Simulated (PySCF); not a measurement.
`CC=O`: ΔSCF against reference XPS values

Measured values to reproduce (core binding energies): C 1s of C1 291.60 eV [2]; C 1s of C2 294.00 eV [2]; O 1s of O3 538.50 eV [2]. Sources and the comparison follow the method.

C2H4O.
Bonds: C1–C2, C2–O3 (double). Hydrogens: H4, H5, H6 on C1; H7 on C2.

Level of theory: delta-SCF UKS SCAN, pcX-2 on the ionised atom, pcseg-1 elsewhere, spin-free X2C in PySCF 2.14.0. Each binding energy is the total energy of the core-ionised species, with the hole localised on one atom, minus that of the ground state; both are solved self-consistently, so orbital relaxation is included.

| atom | environment | level | this calculation (eV) | reference (eV) | difference (eV) | source |
| --- | --- | --- | --- | --- | --- | --- |
| C1 | methyl carbon next to a carbonyl | C 1s | 291.47 | 291.36 | +0.11 | [1] |
| C1 | methyl carbon next to a carbonyl | C 1s | 291.47 | 291.60 | -0.13 | [2] |
| C1 | methyl carbon next to a carbonyl | C 1s | 291.47 | 292.58 | -1.11 | [3] |
| C2 | aldehyde carbon | C 1s | 293.94 | 293.97 | -0.03 | [1] |
| C2 | aldehyde carbon | C 1s | 293.94 | 294.00 | -0.06 | [2] |
| C2 | aldehyde carbon | C 1s | 293.94 | 295.19 | -1.25 | [3] |
| O3 | aldehyde oxygen | O 1s | 538.37 | 538.48 | -0.11 | [1] |
| O3 | aldehyde oxygen | O 1s | 538.37 | 538.50 | -0.13 | [2] |
| O3 | aldehyde oxygen | O 1s | 538.37 | 540.52 | -2.15 | [3] |

[1] computed, CVS-FCI/ACVTZ, gas; Reference energies for non-relativistic core ionization potentials, arXiv:2604.05920 Note: vertical, non-relativistic; basis ACVTZ (aug-cc-pCVXZ family as the paper defines it).
[2] measured, gas; Reference energies for non-relativistic core ionization potentials, arXiv:2604.05920
[3] computed, CVS-FCI/ACVDZ, gas; Reference energies for non-relativistic core ionization potentials, arXiv:2604.05920 Note: vertical, non-relativistic; basis ACVDZ (aug-cc-pCVXZ family as the paper defines it).

Task: How well does this level of theory reproduce the measurements here?

Result: Over the 3 different measured values (3 distinct lines) the mean signed difference is -0.11 eV, the mean unsigned one 0.11 eV and the largest 0.13 eV; the computed references in the table aren't counted. The calculation is vertical and has no vibrational structure, and measured positions depend on the energy calibration.

Lowest listed C 1s: C1, bonded to C and 3 H. Highest, 2.47 eV above it: C2, bonded to O (double bond), C and H.

Spin contamination (⟨S²⟩ against 0.75 for a pure doublet) is marked for C 1s of C2 (0.87), which makes this value less certain. Isolated species at its PBE0-D3(BJ)/def2-SVP geometry, gas phase.

Run time: the PySCF run behind this (7 atoms in its input) took 5.7 s of wall time on one thread (processor not recorded).
